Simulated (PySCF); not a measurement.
# SVWN5/aug-cc-pVTZ run of CO (SMILES [C-]#[O+])

What is the vertical ionisation energy of CO at SVWN5/aug-cc-pVTZ? The job is set up through a Python script.

The calculation is run with PySCF 2.14.0.

2 further runs of the same task are left out: 2 set aside as unsound or not needed. Runs told in other sessions of the task aren't counted.

**The experiment to reproduce.**

From NIST CCCBDB, for the gas: vertical ionisation energy 14.01 eV; dipole moment 0.11 D.

How close the calculation comes is told below.

### 1 The molecule

CO: 2 atoms, total charge 0, spin state singlet. As SMILES, `[C-]#[O+]`. The shape is that of a PBE0-D4/def2-TZVP optimisation.

Bond lengths: C1–O2 1.123 Å.

### 2 The energy at SVWN5/aug-cc-pVTZ

Input file run.py:

```python
from pyscf import gto, dft

mol = gto.M(
    atom='C 0.479900 -0.155100 0.247200; O -0.479900 0.155100 -0.247200',
    verbose=4,
    max_memory=1860,
    charge=0,
    basis='aug-cc-pvtz',
    spin=0,
)

calc0 = dft.RKS(mol)
calc0.xc = 'svwn'
calc0.conv_tol = 1e-10
calc0.grids.level = 5
calc0.kernel()
if not calc0.converged:
    calc0 = calc0.newton().run(calc0.mo_coeff, calc0.mo_occ)

etot = calc0.e_tot
print('Final energy', etot)
```

Command:

```sh
$ OMP_NUM_THREADS=1 python run.py
```

Log:

```text
PySCF version 2.14.0

[INPUT] num. atoms = 2
[INPUT] num. electrons = 14
[INPUT] charge = 0
[INPUT] spin (= nelec alpha-beta = 2S) = 0
[INPUT] symmetry False subgroup None
[INPUT] Mole.unit = angstrom
[INPUT] Symbol           X                Y                Z      unit          X                Y                Z       unit  Magmom
[INPUT]  1 C      0.479900000000  -0.155100000000   0.247200000000 AA    0.906879567179  -0.293096521920   0.467140297992 Bohr   0.0
[INPUT]  2 O     -0.479900000000   0.155100000000  -0.247200000000 AA   -0.906879567179   0.293096521920  -0.467140297992 Bohr   0.0

nuclear repulsion = 22.6117833039058
number of shells = 26
number of NR pGTOs = 116
number of NR cGTOs = 92
basis = aug-cc-pvtz
ecp = {}

******** <class 'pyscf.dft.rks.RKS'> ********
method = RKS
initial guess = minao
damping factor = 0
level_shift factor = 0
DIIS = <class 'pyscf.scf.diis.CDIIS'>
diis_start_cycle = 1
diis_space = 8
diis_damp = 0
SCF conv_tol = 1e-10
SCF conv_tol_grad = None
SCF max_cycles = 50
direct_scf = True
direct_scf_tol = 1e-13
XC library pyscf.dft.libxc version 7.0.0
    S. Lehtola, C. Steigemann, M. J.T. Oliveira, and M. A.L. Marques.,  SoftwareX 7, 1–5 (2018)
XC functionals = svwn
    P. A. M. Dirac.,  Math. Proc. Cambridge Philos. Soc. 26, 376 (1930)
    F. Bloch.,  Z. Phys. 57, 545 (1929)
    S. H. Vosko, L. Wilk, and M. Nusair.,  Can. J. Phys. 58, 1200 (1980)
radial grids:
    Treutler-Ahlrichs [JCP 102, 346 (1995); DOI:10.1063/1.469408] (M4) radial grids

becke partition: Becke, JCP 88, 2547 (1988); DOI:10.1063/1.454033
pruning grids: <function nwchem_prune>
grids dens level: 5
symmetrized grids: False
atomic radii adjust function: <function treutler_atomic_radii_adjust>
small_rho_cutoff = 0
Set gradient conv threshold to 1e-05
Initial guess from minao.
tot grids = 85960
init E= -112.630903055093
  HOMO = -0.341369740899141  LUMO = -0.0848471448434359  gap/eV = 6.98034
cycle= 1 E= -112.409922833073  delta_E= 0.221  |g|= 0.585  |ddm|= 1.14
  HOMO = -0.321689924166645  LUMO = -0.0452386183848993  gap/eV = 7.52262
cycle= 2 E= -111.82201936935  delta_E= 0.588  |g|= 1.86  |ddm|= 0.796
  HOMO = -0.31425206081977  LUMO = -0.0684275054345704  gap/eV = 6.68923
cycle= 3 E= -112.464100265389  delta_E= -0.642  |g|= 0.103  |ddm|= 0.646
  HOMO = -0.341957444684407  LUMO = -0.086882025539487  gap/eV = 6.94096
cycle= 4 E= -112.466614286195  delta_E= -0.00251  |g|= 0.0302  |ddm|= 0.0817
  HOMO = -0.335213063025796  LUMO = -0.0808676124764174  gap/eV = 6.92109
cycle= 5 E= -112.466816800838  delta_E= -0.000203  |g|= 0.00605  |ddm|= 0.0176
  HOMO = -0.334762743290737  LUMO = -0.0808849213517772  gap/eV = 6.90837
cycle= 6 E= -112.466824354973  delta_E= -7.55e-06  |g|= 0.000809  |ddm|= 0.00254
  HOMO = -0.33476484397155  LUMO = -0.0808948889120362  gap/eV = 6.90815
cycle= 7 E= -112.466824478103  delta_E= -1.23e-07  |g|= 4.66e-05  |ddm|= 0.000303
  HOMO = -0.334758428032876  LUMO = -0.0808878985227164  gap/eV = 6.90817
cycle= 8 E= -112.466824478479  delta_E= -3.76e-10  |g|= 5.9e-06  |ddm|= 2.79e-05
  HOMO = -0.334757997316231  LUMO = -0.0808877910764647  gap/eV = 6.90816
cycle= 9 E= -112.466824478484  delta_E= -5.06e-12  |g|= 1.64e-06  |ddm|= 1.94e-06
  HOMO = -0.334757857792752  LUMO = -0.0808878337465717  gap/eV = 6.90816
Extra cycle  E= -112.46682447848  delta_E= 3.81e-12  |g|= 5.31e-06  |ddm|= 2.34e-06
converged SCF energy = -112.46682447848
Final energy -112.46682447848005
```

It took 6.3 s on 1 thread of Arm Neoverse N1, shared host; peak memory 0.29 GiB.

### 3 The doublet cation at the same level

Input file run.py:

```python
from pyscf import gto, dft

molecule = gto.M(
    atom='''
C      0.479900    -0.155100     0.247200
O     -0.479900     0.155100    -0.247200
''',
    basis='aug-cc-pvtz',
    max_memory=1860,
    charge=1,
    spin=1,
    verbose=3,
)

ks = dft.UKS(molecule)
ks.xc = 'svwn'
ks.grids.level = 5
ks.conv_tol = 1e-10
ks.kernel()
if not ks.converged:
    ks = ks.newton().run(ks.mo_coeff, ks.mo_occ)

etot = ks.e_tot
print('Final energy', etot)
```

Command:

```sh
$ OMP_NUM_THREADS=1 python run.py
```

Log:

```text
converged SCF energy = -111.949379246948  <S^2> = 0.76209059  2S+1 = 2.0120543
Final energy -111.94937924694827
```

Wall time 10 s (1 thread of Arm Neoverse N1, shared host); peak memory 0.29 GiB.

### 4 Outcome

Level: SVWN5/aug-cc-pVTZ.

| quantity | value |
| --- | --- |
| singlet CO: total energy | -112.46682 Eh |
| singlet CO: dipole moment | 0.24 D |
| singlet CO: HOMO energy | -9.11 eV |
| singlet CO: LUMO energy | -2.20 eV |
| singlet CO: HOMO–LUMO gap | 6.91 eV |
| doublet cation: total energy | -111.94938 Eh |
| doublet cation: HOMO energy (highest over α and β) | -21.75 eV |
| doublet cation: LUMO energy (lowest over α and β) | -18.91 eV |
| doublet cation: ⟨S²⟩ | 0.762 |
| vertical ionisation energy (to the doublet cation) | 14.080 eV |

What this shows: Removing an electron at fixed nuclei costs 14.08 eV (325 kcal/mol). The negative HOMO energy of the first species, 9.11 eV, lies 4.97 eV below that difference. The measured vertical value is 14.01 eV (NIST CCCBDB): this level is 0.07 eV (0.5 %) too high. At SVWN5/aug-cc-pVTZ: The measured dipole moment is 0.11 D (NIST CCCBDB); the computed value is 0.13 D (120 %) too high.
